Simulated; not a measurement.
Chalcopyrite CdSiAs₂ (cell taken from a computed entry), treated with HSE06 (PAW).

Settings: plane-wave cutoff 460 eV, 6×6×6 k mesh, Fermi–Dirac smearing 0.01 eV, scalar-relativistic PAW data made under PBE.

Cell (relaxed with PBEsol):

Space group I-42d (No. 122); a = 5.876 Å, b = 5.876 Å, c = 10.959 Å, α = 90.00°, β = 90.00°, γ = 90.00°

```csv
atom,site,symmetry,x,y,z
Cd,4a,-4..,0.0000,0.0000,0.0000
Si,4b,-4..,0.0000,0.0000,0.5000
As,8d,.2.,0.2872,0.2500,0.1250
```
(The calculation used a cell of 8 atoms; values per cell refer to that cell.)

Question: Estimate the band gap that the calculation returns.

Answer: 
- band gap: 1.50 eV (on the SCF k mesh)

Measured, for comparison: band gap 1.55 eV (temperature not stated, not corrected to a static lattice, direct, our sources range from 1.55 to 1.60; as tabulated in Rashkeev et al. (1999), arXiv:cond-mat/9809378).

Note: cell and atoms aren't relaxed at this level (largest force component 0.21 eV/Å, pressure 1.0 GPa).

Spin–orbit coupling is not included.

Static lattice: no zero-point or thermal effects.

Cost on a shared machine: very roughly 21 core-minutes.
